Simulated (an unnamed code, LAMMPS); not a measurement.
How well does each level of theory give the vacancy formation energy of bcc Mo?

Reference value: 3.12 ± 0.1 eV (measured, midpoint of the printed range, monovacancy, our sources range from 3.12 to 3.60; as tabulated in Byggmästar et al. (2020), arXiv:2006.14365).

```tsv
level (code)	value (eV)	difference (eV)
SNAP Mo_Zuo_JPCA2020.snap (LAMMPS)	2.68	-0.44
PBE (unnamed code)	2.87	-0.25
r²SCAN (unnamed code)	3.14	+0.020
HSE06 (unnamed code)	3.46	+0.34
```

Leaving aside HSE06 (doubt noted below): The levels aren't ranked against this reference (sources at odds).

Sites in the supercell: SNAP Mo_Zuo_JPCA2020.snap 250, PBE 54, r²SCAN 54, HSE06 54. HSE06: the k mesh is coarse. HSE06: exact exchange on metals is sensitive to the k mesh and can open a false gap. Each level is taken at its own relaxed cell. The unnamed code's density-functional and Hartree–Fock values are scalar-relativistic unless marked +SOC, with PAW data made under PBE.

Machine-learned potentials (SNAP Mo_Zuo_JPCA2020.snap) are trained on DFT data: a solid inside that data is no test of them.

Differences are worked out from the printed values.

The unnamed code is an electronic-structure program.
